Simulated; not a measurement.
**AlH2− (singlet): correlated methods under varied settings at scale of all distances = 1.482**

Aim: run AlH2− (singlet) at one geometry under a spread of methods and options, and see what each costs and gives.

The runs use an electronic-structure code, Gaussian basis; the settings change from run to run.

17 further runs of the same task are left out: 1 for a mislabelled method, 12 that didn't finish, 4 set aside as unsound or not needed.

### Step 1. The system

The geometry derives from a PBE0/def2-TZVPD stationary point (not a proven minimum). All distances are scaled together.

3 atoms, charge -1, spin multiplicity 1.

Atoms are counted from 1 here; the program's logs count them from 0.

No contacts short enough for the rule that draws bonds.

### Step 2. CASCI(6,4)/def2-SVPD

Input file in.yaml:

```yaml
crystal:
  periodic: [false, false, false]
  atoms:
    - {symbol: Al, position_ang: [0.000000, -0.120114, 0.000000]}
    - {symbol: H, position_ang: [0.000000, 1.607661, -1.827129]}
    - {symbol: H, position_ang: [0.000000, 1.607662, 1.827128]}
basis:
  gaussian: {orbitals: def2-SVPD}
total_charge: -1
correlation: {active_space: {window: {electrons: 6, orbitals: 4}, fixed_orbitals: true}}
```

Started as:

```console
> dft run in.yaml --threads 1 --pin off --events-out ev --progress --plain --max-ram 2393MiB
```

Log:

```text
Functional definition: HF
  name "HF"
  cite "Fock, Z. Phys. 61, 126 (1930) doi:10.1007/BF01340294"
  parent pbe
  exchange = exact_x
  correlation = 0
370 factors; integrals over basis functions are off by at most 3.5e-4 eV
mean field evaluation 1: about -6607.5904 eV, gradient 1.0e1 eV
mean field evaluation 2: about -6607.5906 eV, gradient 1.0e1 eV
mean field evaluation 4: about -6608.6162 eV, gradient 8.5e-1 eV
mean field evaluation 8: about -6608.6277 eV, gradient 7.3e-4 eV
mean field -6608.62765438 eV, -242.8625868097 hartree, gradient 2.6e-6 eV, S^2 0.000000; 0 other end points of the search recorded, 0 dependent functions left out
reference -6608.62765438 eV, -242.8625868097 hartree; 8, 8 occupied and 32, 32 virtual orbitals, 370 factors
state -6608.63527880 eV, -242.8628670019 hartree
Total energy: -6608.63527880 eV, -242.8628670019 hartree
```

Wall time 0.12 s (1 thread of Arm Neoverse V1, shared host).

From the report: 10 determinants; active occupations 2.00, 2.00, 2.00, 0.00.

### Step 3. CCSDT on RHF/6-31++G**

Edit in.yaml of step 2 so:

```diff
@@ -7,4 +7,5 @@
 basis:
-  gaussian: {orbitals: def2-SVPD}
+  gaussian: {orbitals: "6-31++G**"}
 total_charge: -1
-correlation: {active_space: {window: {electrons: 6, orbitals: 4}, fixed_orbitals: true}}
+magnetization: {spin_polarized: false}
+correlation: {method: ccsdt, electrons: outside_noble_gas}
```

The command is unchanged.

Log, shortened:

```text
Functional definition: HF
  name "HF"
  cite "Fock, Z. Phys. 61, 126 (1930) doi:10.1007/BF01340294"
  parent pbe
[...]
548 factors; integrals over basis functions are off by at most 2.3e-7 eV
[...]
mean field -6610.61182384 eV, -242.9355036925 hartree, gradient 5.1e-6 eV, S^2 0.000000; 3 other end points of the search recorded, 0 dependent functions left out
determinant -6610.61182384 eV, -242.9355036925 hartree, with singles and doubles -6613.26445419 eV, -243.0329860598 hartree
determinant -6601.07368600 eV, -242.5849835920 hartree, with no singles and doubles
5 core orbitals not correlated: weight in the atoms' cores, before any rotation towards them, 1.000 or more for the frozen orbitals, at most 0.000 for the correlated occupied ones
reference -6610.61182384 eV, -242.9355036925 hartree; 3, 3 occupied and 27, 27 virtual orbitals, 548 factors
second order -1.87725287 eV of doubles, -0.00000000 eV of singles
cycle   1  -2.30990849 eV  change   -4.3e-1 eV  update   9.0e-2
[...]
cycle  16  -2.75030097 eV  change   -8.1e-8 eV  update   2.8e-7
Total energy: -6613.36212481 eV, -243.0365753890 hartree
```

It took 0.9 s on 1 thread of Arm Neoverse V1, shared host.

From the report: correlation -2.7503 eV; T1 0.034; largest double amplitude 0.07.

### Step 4. CASCI(6,6)/6-31++G**

Edit in.yaml of step 3 so:

```diff
@@ -9,3 +9,4 @@
 total_charge: -1
-magnetization: {spin_polarized: false}
-correlation: {method: ccsdt, electrons: outside_noble_gas}
+correlation: {active_space: {window: {electrons: 6, orbitals: 6}, fixed_orbitals: true}}
+accuracy: high
+scf: {lower_state_search: off}
```

Same command.

Log:

```text
Functional definition: HF
  name "HF"
  cite "Fock, Z. Phys. 61, 126 (1930) doi:10.1007/BF01340294"
  parent pbe
  exchange = exact_x
  correlation = 0
these checks for a lower state are left out or cut short: stability, starts, cluster_reference, orbital_swaps, neighbouring_geometries, increment
603 factors; integrals over basis functions are off by at most 3.3e-9 eV
mean field evaluation 1: about -6609.7490 eV, gradient 9.4e0 eV
mean field evaluation 2: about -6609.7499 eV, gradient 9.4e0 eV
mean field evaluation 4: about -6610.5990 eV, gradient 8.6e-1 eV
mean field evaluation 8: about -6610.6118 eV, gradient 1.3e-3 eV
mean field -6610.61182385 eV, -242.9355036930 hartree, gradient 4.1e-8 eV, S^2 0.000000; 0 other end points of the search recorded, 0 dependent functions left out
reference -6610.61182385 eV, -242.9355036930 hartree; 8, 8 occupied and 27, 27 virtual orbitals, 603 factors
state -6610.66647207 eV, -242.9375119780 hartree
Total energy: -6610.66647207 eV, -242.9375119780 hartree
Checks for a lower state left out: stability, starts, cluster_reference, orbital_swaps, neighbouring_geometries, increment
```

Run time: 0.21 s. Hardware: 1 thread of Arm Neoverse V1, shared host.

From the report: 104 determinants; active occupations 2.00, 2.00, 1.99, 0.00, 0.00, 0.00.

### Step 5. MRCISD+Q(relaxed)(4,4)/6-31++G**

Edit in.yaml of step 4 so:

```diff
@@ -9,4 +9,2 @@
 total_charge: -1
-correlation: {active_space: {window: {electrons: 6, orbitals: 6}, fixed_orbitals: true}}
-accuracy: high
-scf: {lower_state_search: off}
+correlation: {method: fic_mrcisd_q_relaxed, electrons: outside_noble_gas, active_space: {window: {electrons: 4, orbitals: 4}}}
```

Same command.

Log, shortened:

```text
Functional definition: HF
  name "HF"
  cite "Fock, Z. Phys. 61, 126 (1930) doi:10.1007/BF01340294"
  parent pbe
[...]
291 factors; integrals over basis functions are off by at most 3.1e-4 eV
[...]
mean field -6610.61177702 eV, -242.9355019721 hartree, gradient 4.9e-6 eV, S^2 0.000000; 3 other end points of the search recorded, 0 dependent functions left out
reference -6610.61177702 eV, -242.9355019721 hartree; 8, 8 occupied and 27, 27 virtual orbitals, 291 factors
state -6611.79459306 eV, -242.9789696597 hartree
contracted CI cycle   1: correlation -0.00000000 eV, -0.0000000000 hartree, residual 7.62e0 eV
contracted CI cycle   2: correlation -1.38185076 eV, -0.0507820789 hartree, residual 1.88e0 eV
contracted CI cycle   3: correlation -1.47854712 eV, -0.0543356043 hartree, residual 8.77e-1 eV
contracted CI cycle   4: correlation -1.50130714 eV, -0.0551720197 hartree, residual 3.98e-1 eV
contracted CI cycle   5: correlation -1.50575236 eV, -0.0553353786 hartree, residual 2.00e-1 eV
contracted CI cycle   6: correlation -1.50671546 eV, -0.0553707719 hartree, residual 8.92e-2 eV
contracted CI cycle   7: correlation -1.50696876 eV, -0.0553800806 hartree, residual 4.73e-2 eV
contracted CI cycle   8: correlation -1.50702410 eV, -0.0553821141 hartree, residual 2.59e-2 eV
contracted CI cycle   9: correlation -1.50704167 eV, -0.0553827598 hartree, residual 1.21e-2 eV
contracted CI cycle  10: correlation -1.50704589 eV, -0.0553829151 hartree, residual 5.82e-3 eV
contracted CI cycle  11: correlation -1.50704685 eV, -0.0553829502 hartree, residual 2.46e-3 eV
contracted CI cycle  12: correlation -1.50704702 eV, -0.0553829566 hartree, residual 1.00e-3 eV
state -6611.79459306 eV, -242.9789696597 hartree; corrected -6613.40282573 eV, -243.0380711202 hartree
Total energy: -6613.40282573 eV, -243.0380711202 hartree
```

It took 0.75 s on 1 thread of Arm Neoverse V1, shared host.

From the report: 20 determinants; active occupations 1.93, 1.92, 0.08, 0.07.

### Step 6. CCSDT on UHF/aug-cc-pVDZ

Input file in.yaml:

```yaml
crystal:
  periodic: [false, false, false]
  atoms:
    - {symbol: Al, position_ang: [0.000000, -0.120114, 0.000000]}
    - {symbol: H, position_ang: [0.000000, 1.607661, -1.827129]}
    - {symbol: H, position_ang: [0.000000, 1.607662, 1.827128]}
basis:
  gaussian: {orbitals: aug-cc-pVDZ}
total_charge: -1
magnetization: {spin_polarized: true, initial_magnetization: 0}
correlation: {method: ccsdt, electrons: outside_noble_gas}
accuracy: high
scf: {lower_state_search: light}
output: {forces: true}
```

Launched as before.

Log, shortened:

```text
Functional definition: HF
  name "HF"
  cite "Fock, Z. Phys. 61, 126 (1930) doi:10.1007/BF01340294"
  parent pbe
[...]
851 factors; integrals over basis functions are off by at most 3.7e-9 eV
[...]
mean field -6611.09608579 eV, -242.9532999911 hartree, gradient 1.7e-8 eV, S^2 0.080583; 17 other end points of the search recorded, 0 dependent functions left out
determinant -6611.09608579 eV, -242.9532999911 hartree, with singles and doubles -6614.36307377 eV, -243.0733595848 hartree
determinant -6610.00505131 eV, -242.9132052134 hartree, with singles and doubles -6612.70244135 eV, -243.0123324691 hartree
determinant -6609.45884927 eV, -242.8931326585 hartree, with singles and doubles -6612.08779566 eV, -242.9897446565 hartree
determinant -6608.72860401 eV, -242.8662966401 hartree, with singles and doubles -6611.28302387 eV, -242.9601698386 hartree
[...]
determinant -6611.09325615 eV, -242.9531960035 hartree, with singles and doubles -6614.36997531 eV, -243.0736132117 hartree
5 core orbitals not correlated: weight in the atoms' cores, before any rotation towards them, 1.000 or more for the frozen orbitals, at most 0.000 for the correlated occupied ones
reference -6611.09325615 eV, -242.9531960035 hartree; 3, 3 occupied and 37, 37 virtual orbitals, 851 factors
second order -2.34804475 eV of doubles, -0.00000000 eV of singles
cycle   1  -2.93133824 eV  change   -5.8e-1 eV  update   9.5e-2
[...]
cycle  27  -3.40916583 eV  change   2.7e-10 eV  update  6.2e-10
[...]
Total energy: -6614.50242197 eV, -243.0784805367 hartree
Atom 0 at     0.000000    -0.120114     0.000000 Å, force     0.000000     1.812771    -0.000001 eV/Å
Atom 1 at     0.000000     1.607661    -1.827129 Å, force    -0.000000    -0.906385     0.891590 eV/Å
Atom 2 at     0.000000     1.607662     1.827128 Å, force    -0.000000    -0.906386    -0.891590 eV/Å
Dipole moment:    -0.000000    -1.126193     0.000000 e Å
```

It took 67 s on 1 thread of Arm Neoverse V1, shared host; peak memory 0.53 GiB.

From the report: ⟨S²⟩ of the determinant 0.000 (pure singlet: 0.00); correlation -3.4092 eV; T1 0.029; largest double amplitude 0.07.

### Step 7. All runs side by side

Where basis and cores are those of an earlier FCI/6-31++G** run (-6613.3642 eV), and the state is the same kind, the miss against it is given.

```csv
level,correlated,functions,energy (eV),from FCI (meV),time
"CASCI(6,4)/def2-SVPD",,40,-6608.6353,,0.12 s
CCSDT on RHF/6-31++G**,outside noble gas,35,-6613.3621,2.1,0.9 s
"CASCI(6,6)/6-31++G**",,35,-6610.6665,2697.8,0.21 s
"MRCISD+Q(relaxed)(4,4)/6-31++G**",outside noble gas,35,-6613.4028,-38.6,0.75 s
CCSDT on UHF/aug-cc-pVDZ,outside noble gas,45,-6614.5024,,67 s
```

### Step 8. Outcome

| quantity | value |
| --- | --- |
| runs | 5 |
| quickest | CASCI(6,4)/def2-SVPD, 0.12 s |
| slowest | CCSDT on UHF/aug-cc-pVDZ, 67 s |

In words: Total energies in different bases, with other cores or another treatment of relativity can't be set against each other. CCSDT on UHF/aug-cc-pVDZ took 555 times as long as CASCI(6,4)/def2-SVPD; the jobs differ in more than the method. Among the correlated runs with a miss given, it spans -39 to +2 meV. Hartree-Fock, CASSCF and CASCI lack dynamic correlation by design.
